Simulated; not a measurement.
MgS (rock salt): measured values beside static-lattice DFT from the program (plane waves, PAW), each functional on its own relaxed cell.

Basis and source of the measured values:
- a, V: static lattice; 0 K; corrected for zero-point motion; as given in Tamar Goldzak, Xiao Wang, Hong-Zhou Ye et al., The Journal of Chemical Physics (2022), arXiv:2208.04865
- ΔH_f: room temperature; 298 K; as given in Yubo Zhang, Daniil A. Kitchaev, Julia Yang et al., npj Computational Materials (2018), doi:10.1038/s41524-018-0065-z

```tsv
quantity	measured	PBE	r²SCAN
a (Å)	5.188	5.230	5.205
V (Å³/atom)	17.45	17.88	17.63
ΔH_f (eV/atom)	-1.79	-1.44	-1.67
```

Errors where the measurement is reduced to the static lattice: a: PBE 0.8 %, r²SCAN 0.3 %; V: PBE 2.4 %, r²SCAN 1.0 %.

Where the basis is not the static lattice, differences also hold thermal and zero-point effects, which the calculations leave out.

All cells were relaxed under the symmetry of their starts (and spin orders); stability against distortions was not tested throughout.

Potentials: the earlier of the program's two PAW sets. The files were generated under PBE; for other functionals the program regenerates the frozen cores, and for LDA and PBEsol the local potential too.

The program is a plane-wave DFT code.

Formation energies count from the lowest solids of the elements computed at the same level, not from gases.
